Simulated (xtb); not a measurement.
xtb input (GFN2-xTB):

```bash
xtb mol.xyz --gfn 2 --ohess tight --chrg 0 --uhf 1
```
mol.xyz:
```
11

C      0.03241411     0.22631640     1.59038136
C      0.03632135     0.17790281     0.24538376
H      0.03226559     1.11561176     2.13720283
H     -0.00497397    -0.74392895     2.15197689
C      0.02432717     1.49830443    -0.59366297
H      0.89980169     1.48575187    -1.24626409
H     -0.84193543     1.51474051    -1.20201812
C     -0.01426566    -1.06610031    -0.61026767
H     -0.03214555    -1.92096373     0.04161927
H     -0.89317846    -1.10553738    -1.23694026
H      0.87070749    -1.15508995    -1.22929213
```

Output:

```
-----------------------------------------------------------
     |                   =====================                   |
     |                           x T B                           |
     |                   =====================                   |
     |                         S. Grimme                         |
     |          Mulliken Center for Theoretical Chemistry        |
     |                    University of Bonn                     |
      -----------------------------------------------------------

   xtb is free software: you can redistribute it and/or modify it under
   the terms of the GNU Lesser General Public License as published by
   the Free Software Foundation, either version 3 of the License, or
   (at your option) any later version.

   xtb is distributed in the hope that it will be useful,
   but WITHOUT ANY WARRANTY; without even the implied warranty of
   MERCHANTABILITY or FITNESS FOR A PARTICULAR PURPOSE.  See the
   GNU Lesser General Public License for more details.

   Cite this work as:
   * C. Bannwarth, E. Caldeweyher, S. Ehlert, A. Hansen, P. Pracht,
     J. Seibert, S. Spicher, S. Grimme, WIREs Comput. Mol. Sci., 2020, 11,
     e01493. DOI: 10.1002/wcms.1493

   for GFN2-xTB:
   * C. Bannwarth, S. Ehlert and S. Grimme., J. Chem. Theory Comput., 2019,
     15, 1652-1671. DOI: 10.1021/acs.jctc.8b01176
   for GFN1-xTB:
   * S. Grimme, C. Bannwarth, P. Shushkov, J. Chem. Theory Comput., 2017,
     13, 1989-2009. DOI: 10.1021/acs.jctc.7b00118
   for GFN0-xTB:
   * P. Pracht, E. Caldeweyher, S. Ehlert, S. Grimme, ChemRxiv, 2019, preprint.
     DOI: 10.26434/chemrxiv.8326202.v1
   for GFN-FF:
   * S. Spicher and S. Grimme, Angew. Chem. Int. Ed., 2020, 59, 15665-15673.
     DOI: 10.1002/anie.202004239

   for ALPB and GBSA implicit solvation:
   * S. Ehlert, M. Stahn, S. Spicher, S. Grimme, J. Chem. Theory Comput.,
     2021, 17, 4250-4261. DOI: 10.1021/acs.jctc.1c00471

   for ddCOSMO and CPCM-X implicit solvation:
   * M. Stahn, S. Ehlert, S. Grimme, J. Phys. Chem. A,
     2023, XX, XXXX-XXXX. DOI: 10.1021/acs.jpca.3c04382

   for DFT-D4:
   * E. Caldeweyher, C. Bannwarth and S. Grimme, J. Chem. Phys., 2017,
     147, 034112. DOI: 10.1063/1.4993215
   * E. Caldeweyher, S. Ehlert, A. Hansen, H. Neugebauer, S. Spicher,
     C. Bannwarth and S. Grimme, J. Chem. Phys., 2019, 150, 154122.
     DOI: 10.1063/1.5090222
   * E. Caldeweyher, J.-M. Mewes, S. Ehlert and S. Grimme, Phys. Chem. Chem. Phys.
     2020, 22, 8499-8512. DOI: 10.1039/D0CP00502A

   for sTDA-xTB:
   * S. Grimme and C. Bannwarth, J. Chem. Phys., 2016, 145, 054103.
     DOI: 10.1063/1.4959605

   in the mass-spec context:
   * V. Asgeirsson, C. Bauer and S. Grimme, Chem. Sci., 2017, 8, 4879.
[...]
     5   6 C        7   1 H                                       1.0733052 (min)
     8   6 C        9   1 H                                       1.0867209
     8   6 C       10   1 H                                       1.0891724
     8   6 C       11   1 H                                       1.0892426

 * 2 distinct bonds (by element types)

   Z      Z             #   av. dist./Å        max./Å        min./Å
   1 H    6 C           7     1.0808239     1.0892426     1.0733052
   6 C    6 C           1     1.3255520     1.3255520     1.3255520

           -------------------------------------------------
          |               Frequency Printout                |
           -------------------------------------------------
 projected vibrational frequencies (cm⁻¹)
eigval :       -0.00    -0.00    -0.00     0.00     0.00     0.00
eigval :     -495.53   133.86   303.99   403.05   408.30   474.78
eigval :      677.35   882.67   884.46   938.10   976.89  1011.93
eigval :     1043.82  1234.37  1364.69  1381.92  1417.14  1470.94
eigval :     1480.78  1700.85  3006.22  3018.94  3039.99  3099.51
eigval :     3115.96  3127.16  3149.66
 reduced masses (amu)
   1:  9.02   2: 10.25   3:  9.61   4: 10.02   5:  9.76   6:  8.91   7:  1.34   8:  1.48
   9:  4.76  10:  7.49  11:  7.77  12:  7.81  13:  1.06  14:  3.83  15:  9.51  16:  3.56
  17:  4.67  18:  4.88  19:  4.93  20:  9.35  21:  3.01  22:  2.74  23:  2.61  24:  1.58
  25:  1.65  26: 11.37  27:  1.94  28:  1.47  29:  1.73  30:  1.54  31:  1.43  32:  2.06
  33:  2.13
 IR intensities (km·mol⁻¹)
   1:  0.08   2:  0.01   3:  0.13   4:  0.08   5:  0.02   6:  0.16   7:  0.00   8:  0.33
   9: 15.57  10:  0.93  11:  2.17  12: 29.81  13:  0.01  14: 29.97  15:  4.75  16:  0.53
  17:  1.72  18:  7.35  19:  2.96  20:  8.33  21:  0.57  22:  0.86  23:  4.18  24:  5.06
  25:  4.53  26: 20.84  27: 28.05  28: 22.99  29: 24.59  30: 22.04  31: 16.67  32: 45.38
  33: 23.82
 Raman intensities (Ä⁴*amu⁻¹)
   1:  0.00   2:  0.00   3:  0.00   4:  0.00   5:  0.00   6:  0.00   7:  0.00   8:  0.00
   9:  0.00  10:  0.00  11:  0.00  12:  0.00  13:  0.00  14:  0.00  15:  0.00  16:  0.00
  17:  0.00  18:  0.00  19:  0.00  20:  0.00  21:  0.00  22:  0.00  23:  0.00  24:  0.00
  25:  0.00  26:  0.00  27:  0.00  28:  0.00  29:  0.00  30:  0.00  31:  0.00  32:  0.00
  33:  0.00
 output can be read by thermo (or use thermo option).
 writing <g98.out> molden fake output.
 recommended (thermochemical) frequency scaling factor: 1.0
           -------------------------------------------------
          |             Thermodynamic Functions             |
           -------------------------------------------------

cs  symmetry found (for desy threshold:  0.10E+00) used in thermo

          ...................................................
          :                      SETUP                      :
          :.................................................:
          :  # frequencies                          26      :
          :  # imaginary freq.                       1      :
          :  linear?                             false      :
          :  only rotor calc.                    false      :
          :  symmetry                               cs      :
          :  rotational number                       1      :
          :  scaling factor                  1.0000000      :
          :  rotor cutoff                   50.0000000 cm⁻¹ :
          :  imag. cutoff                  -20.0000000 cm⁻¹ :
          :.................................................:

    mode    ω/cm⁻¹     T·S(HO)/kcal·mol⁻¹    T·S(FR)/kcal·mol⁻¹   T·S(vib)
   ------------------------------------------------------------------------
Note: The following floating-point exceptions are signalling: IEEE_UNDERFLOW_FLAG IEEE_DENORMAL
normal termination of xtb
       1    133.86    -0.86159 ( 98.09%)    -0.76429 (  1.91%)    -0.85973
   ------------------------------------------------------------------------

   temp. (K)  partition function   enthalpy   heat capacity  entropy
                                   cal/mol     cal/K/mol   cal/K/mol   J/K/mol
 298.15  VIB   4.60                 1493.276     11.973      8.034
         ROT  0.423E+05              888.752      2.981     24.150
         INT  0.194E+06             2382.029     14.954     32.184
         TR   0.396E+27             1481.254      4.968     37.924
         TOT                        3863.2825    19.9223    70.1085   293.3340

       T/K    H(0)-H(T)+PV         H(T)/Eh          T*S/Eh         G(T)/Eh
   ------------------------------------------------------------------------
    298.15    0.615653E-02    0.967076E-01    0.333108E-01    0.633967E-01
   ------------------------------------------------------------------------

         :::::::::::::::::::::::::::::::::::::::::::::::::::::
         ::                  THERMODYNAMIC                  ::
         :::::::::::::::::::::::::::::::::::::::::::::::::::::
         :: total free energy         -11.946293473252 Eh   ::
         ::.................................................::
         :: total energy              -12.009690214701 Eh   ::
         :: zero point energy           0.090551028372 Eh   ::
         :: G(RRHO) w/o ZPVE           -0.027154286922 Eh   ::
         :: G(RRHO) contrib.            0.063396741449 Eh   ::
         :::::::::::::::::::::::::::::::::::::::::::::::::::::
imag cut-off (cm-1) :    5.00
 found            1  significant imaginary frequency
 writing imag mode distorted coords to xtbhess.xyz
 for further optimization.

optimized geometry written to: xtbopt.xyz

           -------------------------------------------------
          | TOTAL ENERGY              -12.009690214701 Eh   |
          | TOTAL ENTHALPY            -11.912982653823 Eh   |
          | TOTAL FREE ENERGY         -11.946293473252 Eh   |
          | GRADIENT NORM               0.000421596723 Eh/α |
          | HOMO-LUMO GAP               3.230550421484 eV   |
           -------------------------------------------------

------------------------------------------------------------------------
------------------------------------------------------------------------
 total:
 SCF:
 ANC optimizer:
 analytical hessian:
```
